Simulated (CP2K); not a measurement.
# AM1 run of CHCl3 (chloroform)

Aim: the energy change on altering one bond length of CHCl3 (chloroform) at AM1, from 2 runs. 

The calculation is run with CP2K 2026.2.

7 further runs of the same task are left out: 5 that didn't finish, 2 set aside as unsound or not needed.

**The experiment to reproduce.**

NIST CCCBDB quotes, for the gas: dipole moment 1.01 D.

The results are compared with them further down.

## Step 1: The system as given

CHCl3: 5 atoms, total charge 0, spin state singlet. As SMILES, `ClC(Cl)Cl`. The coordinates come from a PBE0-D4/def2-TZVP relaxation.

Bond lengths: Cl1–C2 1.759 Å, C2–Cl3 1.759 Å, C2–Cl4 1.759 Å, C2–H5 1.085 Å. Angles: Cl1–C2–Cl3 111.2°, Cl1–C2–Cl4 111.2°, Cl3–C2–Cl4 111.1°, Cl1–C2–H5 107.7°, Cl3–C2–H5 107.7°, Cl4–C2–H5 107.7°.

## Step 2: The energy at AM1

molecule.inp

```
&GLOBAL
  PROJECT_NAME molecule
  RUN_TYPE ENERGY
  PRINT_LEVEL MEDIUM
&END GLOBAL

&FORCE_EVAL
  METHOD Quickstep
  &DFT
    CHARGE 0
    MULTIPLICITY 1
    &QS
      METHOD AM1
      EPS_DEFAULT 1.0E-10
      &SE
        &COULOMB
          CUTOFF [angstrom] 50
          RC_RANGE [angstrom] 0
        &END COULOMB
        &EXCHANGE
          CUTOFF [angstrom] 50
          RC_RANGE [angstrom] 0
        &END EXCHANGE
      &END SE
    &END QS
    &POISSON
      PERIODIC NONE
      POISSON_SOLVER ANALYTIC
    &END POISSON
    &SCF
      SCF_GUESS ATOMIC
      EPS_SCF 1.0E-06
      MAX_SCF 50
      &OT ON
        MINIMIZER DIIS
        PRECONDITIONER FULL_SINGLE_INVERSE
      &END OT
      &OUTER_SCF
        EPS_SCF 1.0E-06
        MAX_SCF 10
      &END OUTER_SCF
    &END SCF
    &PRINT
      &MOMENTS
        PERIODIC F
        REFERENCE COM
        MAX_MOMENT 1
      &END MOMENTS
      &MO_CUBES
        NLUMO 5
        NHOMO -1
        WRITE_CUBE F
      &END MO_CUBES
      &HIRSHFELD OFF
      &END HIRSHFELD
    &END PRINT
  &END DFT
  &SUBSYS
    &CELL
      ABC [angstrom] 10.4 10.2 10.8
      PERIODIC NONE
    &END CELL
    &COORD
      Cl    -0.671480     0.393200     1.545220
      C      0.050100     0.086910    -0.029470
      Cl     1.233860    -1.211460     0.056410
      Cl    -1.182490    -0.256800    -1.236530
      H      0.570000     0.988150    -0.335650
    &END COORD
    &TOPOLOGY
      &CENTER_COORDINATES
      &END CENTER_COORDINATES
    &END TOPOLOGY
  &END SUBSYS
&END FORCE_EVAL
```

Launch:

```console
$ OMP_NUM_THREADS=1 cp2k.psmp molecule.inp > molecule.out
```

Standard output:

```text
CP2K| version string:                                       CP2K version 2026.2
[...]
 GLOBAL| Method name                                                        CP2K
[...]
 GLOBAL| Run type                                                         ENERGY
[...]
                             - Atoms:                                          5
[...]
                             - Spherical basis functions:                     17
[...]
 Number of electrons:                                                         26
[...]
     1 OT DIIS     0.80E-01    0.0     0.42224511       -43.3525693544 -4.34E+01
[...]
     6 OT DIIS     0.80E-01    0.0     0.00000045       -46.4322594119 -1.12E-10
  *** SCF run converged in     6 steps ***
  Core-core repulsion energy [eV]:                           1454.06798747925268
  Core Hamiltonian energy [eV]:                             -2056.25387911258895
  Two-electron integral energy [eV]:                        -1322.60028510192933
  Electronic energy [eV]:                                   -2717.55402166355316
  Total energy [eV]:                                        -1263.48603418430093
  Atomic reference energy [eV]:                              1262.24873741330566
  Heat of formation [kcal/mol]:                               -28.53274363043511
[...]
 SE_DIPOLE| Moment [Debye]         -0.55110436      -0.95584336       0.32422382
 SE_DIPOLE| Derivative [a.u.]       0.00000000       0.00000000       0.00000000
 *** WARNING in qs_scf_post_se.F:140 :: Printing of MO cube files not ***
 *** implemented for Semi-Empirical method.                           ***
 ENERGY| Total FORCE_EVAL ( QS ) energy [hartree]            -46.432259411895998
[...]
```

It took 0.64 s on 1 thread of Arm Neoverse V1, shared host.

## Step 3: The distorted shape

job.inp

```
&GLOBAL
  PROJECT job
  RUN_TYPE ENERGY
  PRINT_LEVEL MEDIUM
&END GLOBAL
&FORCE_EVAL
  METHOD QS
  &DFT
    ! Quickstep
    &QS
      METHOD AM1
      EPS_DEFAULT 1.0E-10
      &SE
        &COULOMB
          CUTOFF [angstrom] 50
          RC_RANGE [angstrom] 0
        &END COULOMB
        &EXCHANGE
          CUTOFF [angstrom] 50
          RC_RANGE [angstrom] 0
        &END EXCHANGE
      &END SE
    &END QS
    ! isolated system
    &POISSON
      PERIODIC NONE
      POISSON_SOLVER ANALYTIC
    &END POISSON
    &SCF
      SCF_GUESS ATOMIC
      EPS_SCF 1.0E-06
      MAX_SCF 50
      &OT
        MINIMIZER DIIS
        PRECONDITIONER FULL_SINGLE_INVERSE
      &END OT
      &OUTER_SCF
        EPS_SCF 1.0E-06
        MAX_SCF 10
      &END OUTER_SCF
    &END SCF
    &PRINT
      &MOMENTS
        PERIODIC F
        REFERENCE COM
        MAX_MOMENT 1
      &END MOMENTS
      &MO_CUBES
        NLUMO 5
        NHOMO -1
        WRITE_CUBE F
      &END MO_CUBES
      &HIRSHFELD OFF
      &END HIRSHFELD
    &END PRINT
  &END DFT
  ! structure
  &SUBSYS
    ! box in angstrom
    &CELL
      ABC 11.4 10.2 11.7
      PERIODIC NONE
    &END CELL
    &COORD
      Cl     0.314615     0.668174     2.510890
      C      1.036195     0.361884     0.936200
      Cl     2.219955    -0.936486     1.022080
      Cl    -1.182490    -0.256800    -1.236530
      H      1.556095     1.263124     0.630020
    &END COORD
    &TOPOLOGY
      &CENTER_COORDINATES
      &END CENTER_COORDINATES
    &END TOPOLOGY
  &END SUBSYS
&END FORCE_EVAL
```

Launch:

```console
$ OMP_NUM_THREADS=1 cp2k.psmp job.inp > job.out
```

Standard output:

```text
CP2K| version string:                                       CP2K version 2026.2
[...]
 GLOBAL| Method name                                                        CP2K
[...]
 GLOBAL| Run type                                                         ENERGY
[...]
                             - Atoms:                                          5
[...]
                             - Spherical basis functions:                     17
[...]
 Number of electrons:                                                         26
[...]
     1 OT DIIS     0.80E-01    0.0     0.44768856       -43.5264930144 -4.35E+01
[...]
    22 OT DIIS     0.80E-01    0.0     0.00000078       -46.2428541515 -1.06E-10
  *** SCF run converged in    22 steps ***
  Core-core repulsion energy [eV]:                           1231.22255045949578
  Core Hamiltonian energy [eV]:                             -2055.91892469235290
  Two-electron integral energy [eV]:                         -867.27136141491724
  Electronic energy [eV]:                                   -2489.55460539981186
  Total energy [eV]:                                        -1258.33205494031586
  Atomic reference energy [eV]:                              1262.24873741330566
  Heat of formation [kcal/mol]:                                90.32085066684526
[...]
 SE_DIPOLE| Moment [Debye]         -4.61921661      -1.72554121      -4.05270938
 SE_DIPOLE| Derivative [a.u.]       0.00000000       0.00000000       0.00000000
 *** WARNING in qs_scf_post_se.F:140 :: Printing of MO cube files not ***
 *** implemented for Semi-Empirical method.                           ***
 ENERGY| Total FORCE_EVAL ( QS ) energy [hartree]            -46.242854151540477
[...]
```

It took 0.78 s on 1 thread of Arm Neoverse V1, shared host.

## Step 4: Results

Level: AM1.

| quantity | value |
| --- | --- |
| first shape: total energy | -46.43226 Eh |
| first shape: dipole moment | 1.15 D |
| first shape: heat of formation | -28.5 kcal/mol |
| distorted shape: total energy | -46.24285 Eh |
| distorted shape: dipole moment | 6.38 D |
| distorted shape: heat of formation | 90.3 kcal/mol |
| energy change with the C2–Cl4 bond stretched from 1.759 to 3.166 Å | 5.154 eV |

One bond (distorted shape) is far stretched, which a spin-restricted single reference describes badly. With the C2–Cl4 bond stretched from 1.759 to 3.166 Å the energy rises by 5.15 eV (119 kcal/mol). The first shape isn't relaxed at this level, so the change isn't measured from a minimum. A restricted reference can't describe the breaking bond well at this length. The measured dipole moment is 1.01 D (NIST CCCBDB); the computed value is 0.14 D (14 %) too high.
